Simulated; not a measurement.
**B₃ (doublet): one geometry, many settings**

Aim: run B₃ (doublet) at one geometry under a spread of methods and options, and see what each costs and gives.

Computed with an electronic-structure code, Gaussian basis. Level: the settings change from run to run.

19 further runs of the same task are left out: 9 that didn't finish, 10 set aside as unsound or not needed. Runs told in other sessions of the task aren't counted.

### Step 1. The geometry

The geometry is a PBE0/def2-TZVP stationary point (not a proven minimum) of the parent state, kept for this charge and spin.

3 atoms, charge 0, spin multiplicity 2.

Atoms are counted from 1 here; the program's logs count them from 0.

Bond lengths: B1–B2 1.522 Å, B2–B3 1.522 Å. Angles: B1–B2–B3 180.0°.

### Step 2. CCSD on UHF/STO-3G

The input, in.yaml:

```yaml
crystal:
  periodic: [false, false, false]
  atoms:
    - {symbol: B, position_ang: [0.000000, 0.000000, 1.521500]}
    - {symbol: B, position_ang: [0.000000, 0.000000, 0.000000]}
    - {symbol: B, position_ang: [0.000000, 0.000000, -1.521500]}
basis:
  gaussian: {orbitals: STO-3G}
magnetization: {spin_polarized: true, initial_magnetization: 1}
correlation: {method: ccsd, electrons: valence}
scf: {lower_state_search: full}
```

Command:

```console
$ dft run in.yaml --threads 1 --pin off --events-out ev --progress --plain --max-ram 2393MiB
```

The log of the run, shortened:

```text
Functional definition: HF
  name "HF"
  cite "Fock, Z. Phys. 61, 126 (1930) doi:10.1007/BF01340294"
  parent pbe
[...]
190 factors; integrals over basis functions are off by at most 2.3e-4 eV
[...]
mean field -1979.91867286 eV, -72.7606691906 hartree, gradient 1.9e-6 eV, S^2 2.529524; 39 other end points of the search recorded, 0 dependent functions left out
determinant -1979.91867286 eV, -72.7606691906 hartree, with singles and doubles -1982.81608742 eV, -72.8671472117 hartree
determinant -1978.69377676 eV, -72.7156550892 hartree, with singles and doubles -1981.76312166 eV, -72.8284514336 hartree
determinant -1978.65393204 eV, -72.7141908228 hartree, with singles and doubles -1982.14622496 eV, -72.8425302203 hartree
determinant -1978.45400297 eV, -72.7068435649 hartree, with singles and doubles -1981.97560028 eV, -72.8362598791 hartree
determinant -1978.45267755 eV, -72.7067948565 hartree, with singles and doubles -1981.58621465 eV, -72.8219502209 hartree
determinant -1978.18642588 eV, -72.6970102881 hartree, with singles and doubles -1982.04964531 eV, -72.8389809838 hartree
determinant -1978.02919826 eV, -72.6912322798 hartree, with singles and doubles -1982.09375026 eV, -72.8406018106 hartree
determinant -1977.84059253 eV, -72.6843011470 hartree, with singles and doubles -1980.74327857 eV, -72.7909728914 hartree
determinant -1977.69600490 eV, -72.6789876496 hartree, with singles and doubles -1980.97118421 eV, -72.7993482691 hartree
determinant -1977.46440151 eV, -72.6704763821 hartree, with singles and doubles -1980.97921587 eV, -72.7996434271 hartree
determinant -1977.45981406 eV, -72.6703077964 hartree, with singles and doubles -1980.98985047 eV, -72.8000342418 hartree
determinant -1977.12241586 eV, -72.6579086411 hartree, with singles and doubles -1980.34140050 eV, -72.7762041449 hartree
determinant -1977.10939350 eV, -72.6574300784 hartree, with singles and doubles -1980.46539240 eV, -72.7807607629 hartree
determinant -1976.95398720 eV, -72.6517190019 hartree, with singles and doubles -1980.95991631 eV, -72.7989341817 hartree
determinant -1976.70106725 eV, -72.6424243654 hartree, with singles and doubles -1980.40853636 eV, -72.7786713423 hartree
determinant -1976.56590451 eV, -72.6374572263 hartree, with singles and doubles -1980.83066607 eV, -72.7941843227 hartree
determinant -1976.55694995 eV, -72.6371281523 hartree, with singles and doubles -1980.40556205 eV, -72.7785620381 hartree
determinant -1974.20836696 eV, -72.5508193194 hartree, with singles and doubles -1981.93480213 eV, -72.8347605746 hartree
3 core orbitals not correlated: weight in the atoms' cores, before any rotation towards them, 1.000 or more for the frozen orbitals, at most 0.000 for the correlated occupied ones
reference -1979.91867286 eV, -72.7606691906 hartree; 5, 4 occupied and 7, 8 virtual orbitals, 190 factors
second order -1.82792429 eV of doubles, -0.00000000 eV of singles
cycle   1  -2.89767634 eV  change   -2.6e-4 eV  update   7.5e-3
[...]
cycle  20  -2.93660183 eV  change    6.6e-6 eV  update   1.7e-6
Total energy: -1982.85527469 eV, -72.8685873172 hartree
```

It took 1.7 s on 1 thread of Arm Neoverse V1, shared host.

From the report: ⟨S²⟩ of the determinant 2.530 (pure doublet: 0.75); correlation -2.9366 eV; T1 0.072; largest double amplitude 0.13. The determinant of CCSD (⟨S²⟩ 2.53) is far from a pure spin state, so its energy mixes those of several spin states; that is harmless only where they are near-degenerate.

### Step 3. MP2 on UHF/cc-pVDZ

Changes to in.yaml since step 2:

```diff
@@ -7,5 +7,4 @@
 basis:
-  gaussian: {orbitals: STO-3G}
+  gaussian: {orbitals: cc-pVDZ}
 magnetization: {spin_polarized: true, initial_magnetization: 1}
-correlation: {method: ccsd, electrons: valence}
-scf: {lower_state_search: full}
+correlation: {method: mp2, electrons: outside_noble_gas}
```

The command is unchanged.

The log of the run, shortened:

```text
Functional definition: HF
  name "HF"
  cite "Fock, Z. Phys. 61, 126 (1930) doi:10.1007/BF01340294"
  parent pbe
[...]
399 factors; integrals over basis functions are off by at most 1.2e-3 eV
[...]
mean field -2007.92636020 eV, -73.7899327162 hartree, gradient 2.0e-6 eV, S^2 2.485505; 24 other end points of the search recorded, 0 dependent functions left out
3 core orbitals not correlated: weight in the atoms' cores, before any rotation towards them, 1.000 or more for the frozen orbitals, at most 0.000 for the correlated occupied ones
reference -2007.92636020 eV, -73.7899327162 hartree; 5, 4 occupied and 34, 35 virtual orbitals, 399 factors
second order -3.55887112 eV of doubles, -0.00000000 eV of singles
Total energy: -2011.48523133 eV, -73.9207188176 hartree
```

It took 1.8 s on 1 thread of Arm Neoverse V1, shared host.

From the report: ⟨S²⟩ of the determinant 2.486 (pure doublet: 0.75). The determinant of MP2 (⟨S²⟩ 2.49) is far from a pure spin state, so its energy mixes those of several spin states; that is harmless only where they are near-degenerate.

### Step 4. CASSCF(3,3)/6-31G

The input, in.yaml:

```yaml
crystal:
  periodic: [false, false, false]
  atoms:
    - {symbol: B, position_ang: [0.000000, 0.000000, 1.521500]}
    - {symbol: B, position_ang: [0.000000, 0.000000, 0.000000]}
    - {symbol: B, position_ang: [0.000000, 0.000000, -1.521500]}
basis:
  gaussian: {orbitals: 6-31G}
magnetization: {spin_polarized: false, initial_magnetization: 1}
correlation: {active_space: {window: {electrons: 3, orbitals: 3}, states: [{multiplicity: 2, weights: [1, 0.5, 0.5]}, {multiplicity: 4, weights: [1]}]}}
scf: {lower_state_search: off}
```

Same command.

The log of the run, shortened:

```text
Functional definition: HF
  name "HF"
  cite "Fock, Z. Phys. 61, 126 (1930) doi:10.1007/BF01340294"
  parent pbe
[...]
590 factors; integrals over basis functions are off by at most 1.2e-7 eV
[...]
mean field -2002.45031240 eV, -73.5886916713 hartree, gradient 7.9e-6 eV, S^2 0.750000; 0 other end points of the search recorded, 0 dependent functions left out
reference -2002.45031240 eV, -73.5886916713 hartree; 8, 7 occupied and 19, 20 virtual orbitals, 590 factors
state -2006.29318956 eV, -73.7299148018 hartree
state -2005.17006971 eV, -73.6886409087 hartree
state -2004.01957860 eV, -73.6463611404 hartree
state -2006.39405070 eV, -73.7336213806 hartree
Total energy: -2005.76068814 eV, -73.7103457357 hartree
Checks for a lower state left out: stability, starts, cluster_reference, orbital_swaps, neighbouring_geometries, increment
```

Wall time 0.27 s (1 thread of Arm Neoverse V1, shared host).

From the report: 9 determinants; active occupations (of the averaged states) 1.17, 0.97, 0.85.

### Step 5. MP2 on UHF/6-31G

The input, in.yaml:

```yaml
crystal:
  periodic: [false, false, false]
  atoms:
    - {symbol: B, position_ang: [0.000000, 0.000000, 1.521500]}
    - {symbol: B, position_ang: [0.000000, 0.000000, 0.000000]}
    - {symbol: B, position_ang: [0.000000, 0.000000, -1.521500]}
basis:
  gaussian: {orbitals: 6-31G, point_charges: [{charge: -0.50, position_ang: [2.834, 0.068, 0.380]}]}
magnetization: {spin_polarized: true, initial_magnetization: 1}
correlation: {method: mp2, electrons: outside_noble_gas}
```

Same command.

The log of the run, shortened:

```text
Functional definition: HF
  name "HF"
  cite "Fock, Z. Phys. 61, 126 (1930) doi:10.1007/BF01340294"
  parent pbe
[...]
378 factors; integrals over basis functions are off by at most 1.3e-4 eV
[...]
mean field -2007.43390837 eV, -73.7718354450 hartree, gradient 2.8e-6 eV, S^2 2.482328; 18 other end points of the search recorded, 0 dependent functions left out
3 core orbitals not correlated: weight in the atoms' cores, before any rotation towards them, 1.000 or more for the frozen orbitals, at most 0.000 for the correlated occupied ones
reference -2007.43390837 eV, -73.7718354450 hartree; 5, 4 occupied and 19, 20 virtual orbitals, 378 factors
second order -2.27346293 eV of doubles, -0.00000000 eV of singles
Total energy: -2009.70737130 eV, -73.8553836667 hartree
```

Wall time 0.66 s (1 thread of Arm Neoverse V1, shared host).

From the report: ⟨S²⟩ of the determinant 2.482 (pure doublet: 0.75). The determinant of MP2 (⟨S²⟩ 2.48) is far from a pure spin state, so its energy mixes those of several spin states; that is harmless only where they are near-degenerate.

### Step 6. CCSD(T)/cc-pVDZ

The input, in.yaml:

```yaml
crystal:
  periodic: [false, false, false]
  atoms:
    - {symbol: B, position_ang: [0.000000, 0.000000, 1.521500]}
    - {symbol: B, position_ang: [0.000000, 0.000000, 0.000000]}
    - {symbol: B, position_ang: [0.000000, 0.000000, -1.521500]}
basis:
  gaussian: {orbitals: cc-pVDZ}
magnetization: {spin_polarized: true, initial_magnetization: 1}
hamiltonian: {xc: {name: PBE0}}
correlation: {method: ccsd_t, electrons: valence}
accuracy: high
```

Launched as before.

The log of the run, shortened:

```text
Functional definition: PBE0
  name "PBE0"
  cite "Adamo & Barone, J. Chem. Phys. 110, 6158 (1999) doi:10.1063/1.478522"
  cite "Perdew, Burke & Ernzerhof, Phys. Rev. Lett. 77, 3865 (1996) doi:10.1103/PhysRevLett.77.3865"
  parent pbe
[...]
819 factors; integrals over basis functions are off by at most 1.8e-9 eV
[...]
mean field -2016.72246918 eV, -74.1131837588 hartree, gradient 6.5e-8 eV, S^2 2.022017; 16 other end points of the search recorded, 0 dependent functions left out
3 core orbitals not correlated: weight in the atoms' cores, before any rotation towards them, 1.000 or more for the frozen orbitals, at most 0.000 for the correlated occupied ones
reference -2007.27572293 eV, -73.7660222374 hartree; 5, 4 occupied and 34, 35 virtual orbitals, 819 factors
second order -4.48333717 eV of doubles, -0.24009945 eV of singles
cycle   1  -4.96068672 eV  change   -2.3e-1 eV  update   8.5e-2
[...]
cycle  45  -5.25100474 eV  change   1.9e-10 eV  update  7.5e-10
perturbative correction -0.35028477 eV, -0.0128727279 hartree
Total energy: -2012.87701244 eV, -73.9718658303 hartree
```

Run time: 21 s. Hardware: 1 thread of Arm Neoverse V1, shared host.

From the report: ⟨S²⟩ of the determinant 2.022 (pure doublet: 0.75); correlation -5.6013 eV; T1 0.014; largest double amplitude 0.11. The determinant of CCSD(T) (⟨S²⟩ 2.02) is far from a pure spin state, so its energy mixes those of several spin states; high orders of coupled cluster remove much of that, low ones don't. The orbitals are Kohn-Sham ones, so correlation energy and T1 don't compare with those on Hartree-Fock orbitals.

### Step 7. BCCD on ROHF/6-31G*

The input, in.yaml:

```yaml
crystal:
  periodic: [false, false, false]
  atoms:
    - {symbol: B, position_ang: [0.000000, 0.000000, 1.521500]}
    - {symbol: B, position_ang: [0.000000, 0.000000, 0.000000]}
    - {symbol: B, position_ang: [0.000000, 0.000000, -1.521500]}
basis:
  gaussian: {orbitals: "6-31G*"}
magnetization: {spin_polarized: false, initial_magnetization: 1}
correlation: {method: bccd, electrons: outside_noble_gas}
output: {forces: true}
```

Launched as before.

The log of the run, shortened:

```text
Functional definition: HF
  name "HF"
  cite "Fock, Z. Phys. 61, 126 (1930) doi:10.1007/BF01340294"
  parent pbe
[...]
421 factors; integrals over basis functions are off by at most 1.0e-3 eV
[...]
mean field -2004.89056848 eV, -73.6783694279 hartree, gradient 1.3e-6 eV, S^2 0.750000; 24 other end points of the search recorded, 0 dependent functions left out
[...]
determinant -2004.89056848 eV, -73.6783694279 hartree, with singles and doubles -2010.68240657 eV, -73.8912155519 hartree
determinant -2004.22494031 eV, -73.6539080439 hartree, with singles and doubles -2010.29220531 eV, -73.8768759202 hartree
determinant -2004.13315231 eV, -73.6505348971 hartree, with singles and doubles -2009.86658305 eV, -73.8612345905 hartree
determinant -2003.95164941 eV, -73.6438647886 hartree, with singles and doubles -2010.59722405 eV, -73.8880851522 hartree
determinant -2003.44653992 eV, -73.6253023574 hartree, with singles and doubles -2010.52170912 eV, -73.8853100296 hartree
[...]
3 core orbitals not correlated: weight in the atoms' cores, before any rotation towards them, 1.000 or more for the frozen orbitals, at most 0.000 for the correlated occupied ones
reference -2002.80337458 eV, -73.6016664668 hartree; 5, 4 occupied and 37, 38 virtual orbitals, 421 factors
second order -9.16986933 eV of doubles, -0.02857664 eV of singles
cycle   1  -9.60041659 eV  change   -3.1e-1 eV  update   1.4e-1
[...]
cycle  31  -9.53378420 eV  change   -2.9e-7 eV  update   4.7e-7
WARN: these amplitudes may be one of several solutions (largest doubles amplitude 0.12, level shift 6.65 eV)
[...]
WARN: the results are in doubt because the forces break the atoms' symmetry
Total energy: -2012.33715877 eV, -73.9520265738 hartree
Atom 0 at     0.000000     0.000000     1.521500 Å, force    -0.000000    -0.000000     1.036205 eV/Å
Atom 1 at     0.000000     0.000000     0.000000 Å, force    -0.000000     0.000000    -0.700724 eV/Å
Atom 2 at     0.000000     0.000000    -1.521500 Å, force     0.000000    -0.000000    -0.335480 eV/Å
Dipole moment:     0.000000    -0.000000     0.060884 e Å
In doubt: the forces break the atoms' symmetry
```

Run time: 16 s. Hardware: 1 thread of Arm Neoverse V1, shared host.

From the report: correlation -9.5338 eV; largest double amplitude 0.12. Mind the lines of doubt at the end of the log.

### Step 8. BCCD on ROHF/6-31G*

Changes to in.yaml since step 7:

```diff
@@ -7,5 +7,6 @@
 basis:
-  gaussian: {orbitals: "6-31G*"}
+  gaussian: {orbitals: "6-31G*", fitting: {mean_field: def2-universal-jkfit}}
 magnetization: {spin_polarized: false, initial_magnetization: 1}
 correlation: {method: bccd, electrons: outside_noble_gas}
+accuracy: high
 output: {forces: true}
```

Launched as before.

The log of the run, shortened:

```text
Functional definition: HF
  name "HF"
  cite "Fock, Z. Phys. 61, 126 (1930) doi:10.1007/BF01340294"
  parent pbe
[...]
225 factors; integrals over basis functions are off by at most 7.4e-2 eV
[...]
mean field -2004.89057908 eV, -73.6783698176 hartree, gradient 1.3e-8 eV, S^2 0.750000; 23 other end points of the search recorded, 0 dependent functions left out
[...]
determinant -2004.89057908 eV, -73.6783698176 hartree, with singles and doubles -2010.68506814 eV, -73.8913133629 hartree
determinant -2004.22485267 eV, -73.6539048231 hartree, with singles and doubles -2010.29490384 eV, -73.8769750894 hartree
determinant -2004.13306997 eV, -73.6505318712 hartree, with singles and doubles -2009.86950742 eV, -73.8613420593 hartree
determinant -2003.95157809 eV, -73.6438621675 hartree, with singles and doubles -2010.59992911 eV, -73.8881845613 hartree
determinant -2003.44629040 eV, -73.6252931875 hartree, with singles and doubles -2010.52513241 eV, -73.8854358331 hartree
[...]
3 core orbitals not correlated: weight in the atoms' cores, before any rotation towards them, 1.000 or more for the frozen orbitals, at most 0.000 for the correlated occupied ones
reference -2002.80325608 eV, -73.6016621120 hartree; 5, 4 occupied and 37, 38 virtual orbitals, 225 factors
second order -9.17076212 eV of doubles, -0.02857217 eV of singles
cycle   1  -9.60376292 eV  change   -3.1e-1 eV  update   1.4e-1
[...]
cycle  46  -9.53706545 eV  change   3.9e-10 eV  update  3.7e-10
WARN: these amplitudes may be one of several solutions (largest doubles amplitude 0.12, level shift 6.65 eV)
[...]
WARN: the results are in doubt because the forces break the atoms' symmetry
Total energy: -2012.34032153 eV, -73.9521428030 hartree
Atom 0 at     0.000000     0.000000     1.521500 Å, force     0.000000    -0.000000     0.334060 eV/Å
Atom 1 at     0.000000     0.000000     0.000000 Å, force    -0.000000     0.000000     0.702397 eV/Å
Atom 2 at     0.000000     0.000000    -1.521500 Å, force     0.000000     0.000000    -1.036457 eV/Å
Dipole moment:     0.000000     0.000000    -0.060852 e Å
In doubt: the forces break the atoms' symmetry
```

It took 14 s on 1 thread of Arm Neoverse V1, shared host.

From the report: correlation -9.5371 eV; largest double amplitude 0.12. Mind the lines of doubt at the end of the log.

### Step 9. CCSD(T)/cc-pVDZ

The input, in.yaml:

```yaml
crystal:
  periodic: [false, false, false]
  atoms:
    - {symbol: B, position_ang: [0.000000, 0.000000, 1.521500]}
    - {symbol: B, position_ang: [0.000000, 0.000000, 0.000000]}
    - {symbol: B, position_ang: [0.000000, 0.000000, -1.521500]}
basis:
  gaussian: {orbitals: cc-pVDZ}
magnetization: {spin_polarized: false, initial_magnetization: 1}
hamiltonian: {xc: {name: r2SCAN}}
correlation: {method: ccsd_t, electrons: all}
```

The command is unchanged.

The log of the run, shortened:

```text
Functional definition: r2SCAN
  name "r2SCAN"
  cite "Furness, Kaplan, Ning, Perdew & Sun, J. Phys. Chem. Lett. 11, 8208 (2020) doi:10.1021/acs.jpclett.0c02405"
  cite "Furness, Kaplan, Ning, Perdew & Sun, J. Phys. Chem. Lett. 11, 9248 (2020) doi:10.1021/acs.jpclett.0c03077"
  parent r2scan
[...]
399 factors; integrals over basis functions are off by at most 1.2e-3 eV
[...]
mean field -2017.19907834 eV, -74.1306988224 hartree, gradient 3.6e-6 eV, S^2 0.750000; 17 other end points of the search recorded, 0 dependent functions left out
[...]
unrestricted determinant -2007.92636020 eV, -73.7899327161 hartree, S^2 2.4855
reference -2002.79694775 eV, -73.6014302854 hartree; 8, 7 occupied and 34, 35 virtual orbitals, 399 factors
second order -10.46904932 eV of doubles, -0.37586203 eV of singles
cycle   1  -7.90298322 eV  change    -1.0e0 eV  update   1.2e-1
[...]
cycle  19  -9.16698602 eV  change   -7.2e-6 eV  update   4.4e-6
perturbative correction -1.31989091 eV, -0.0485050963 hartree
WARN: these amplitudes may be one of several solutions (largest doubles amplitude 0.53, level shift 7.33 eV)
Total energy: -2013.28382469 eV, -73.9868159045 hartree
```

Run time: 21 s. Hardware: 1 thread of Arm Neoverse V1, shared host.

From the report: correlation -10.4869 eV; T1 0.021; largest double amplitude 0.53. The orbitals are Kohn-Sham ones, so correlation energy and T1 don't compare with those on Hartree-Fock orbitals. The report flags that the cluster equations may have other roots.

### Step 10. CCSD(T) on UHF/6-31++G**

The input, in.yaml:

```yaml
crystal:
  periodic: [false, false, false]
  atoms:
    - {symbol: B, position_ang: [0.000000, 0.000000, 1.521500]}
    - {symbol: B, position_ang: [0.000000, 0.000000, 0.000000]}
    - {symbol: B, position_ang: [0.000000, 0.000000, -1.521500]}
basis:
  gaussian: {orbitals: "6-31++G**"}
magnetization: {spin_polarized: true, initial_magnetization: 1}
correlation: {method: ccsd_t, electrons: all}
scf: {lower_state_search: off}
output: {forces: true}
```

The command is unchanged.

The log of the run, shortened:

```text
Functional definition: HF
  name "HF"
  cite "Fock, Z. Phys. 61, 126 (1930) doi:10.1007/BF01340294"
  parent pbe
[...]
493 factors; integrals over basis functions are off by at most 1.0e-3 eV
[...]
mean field -2007.80928293 eV, -73.7856302055 hartree, gradient 3.1e-6 eV, S^2 2.480143; 0 other end points of the search recorded, 0 dependent functions left out
reference -2007.80928293 eV, -73.7856302055 hartree; 8, 7 occupied and 49, 50 virtual orbitals, 493 factors
second order -4.09778441 eV of doubles, -0.00000000 eV of singles
cycle   1  -4.63568324 eV  change   -5.4e-1 eV  update   8.7e-2
[...]
cycle  26  -5.15738745 eV  change    1.0e-7 eV  update   7.1e-7
perturbative correction -0.30533186 eV, -0.0112207388 hartree
[...]
WARN: the results are in doubt because the forces break the atoms' symmetry
Total energy: -2013.27200223 eV, -73.9863814372 hartree
Atom 0 at     0.000000     0.000000     1.521500 Å, force     0.000000     0.000000     0.928643 eV/Å
Atom 1 at     0.000000     0.000000     0.000000 Å, force     0.000000    -0.000000    -0.345046 eV/Å
Atom 2 at     0.000000     0.000000    -1.521500 Å, force    -0.000000     0.000000    -0.583597 eV/Å
Dipole moment:    -0.000000    -0.000000     0.044662 e Å
In doubt: the forces break the atoms' symmetry
Checks for a lower state left out: starts, cluster_reference, orbital_swaps, neighbouring_geometries, increment
```

Run time: 20 s. Hardware: 1 thread of Arm Neoverse V1, shared host; peak memory 0.28 GiB.

From the report: ⟨S²⟩ of the determinant 2.480 (pure doublet: 0.75); correlation -5.4627 eV; T1 0.055; largest double amplitude 0.08. The determinant of CCSD(T) (⟨S²⟩ 2.48) is far from a pure spin state, so its energy mixes those of several spin states; high orders of coupled cluster remove much of that, low ones don't. The program marks this result as in doubt; its last lines say why.

### Step 11. All runs side by side

 † marks a result that the program doubts.

```csv
level,correlated,functions,energy (eV),time
CCSD on UHF/STO-3G,valence,15,-1982.8553,1.7 s
MP2 on UHF/cc-pVDZ,outside noble gas,42,-2011.4852,1.8 s
"CASSCF(3,3)/6-31G (mean of several states)",,27,-2005.7607,0.27 s
MP2 on UHF/6-31G (beside a point charge),outside noble gas,27,-2009.7074,0.66 s
CCSD(T)/cc-pVDZ (on PBE0 orbitals),valence,42,-2012.8770,21 s
BCCD on ROHF/6-31G* †,outside noble gas,45,-2012.3372,16 s
BCCD on ROHF/6-31G* †,outside noble gas,45,-2012.3403,14 s
CCSD(T)/cc-pVDZ (on r2SCAN orbitals) †,all,42,-2013.2838,21 s
CCSD(T) on UHF/6-31++G** †,all,57,-2013.2720,20 s
```

### Step 12. Outcome

| quantity | value |
| --- | --- |
| runs | 9 |
| quickest | CASSCF(3,3)/6-31G (mean of several states), 0.27 s |
| slowest | CCSD(T)/cc-pVDZ (on r2SCAN orbitals) †, 21 s |

**Reading.** Total energies in different bases, with other cores or another treatment of relativity can't be set against each other. CCSD(T)/cc-pVDZ (on r2SCAN orbitals) † took 78 times as long as CASSCF(3,3)/6-31G (mean of several states); the jobs differ in more than the method.
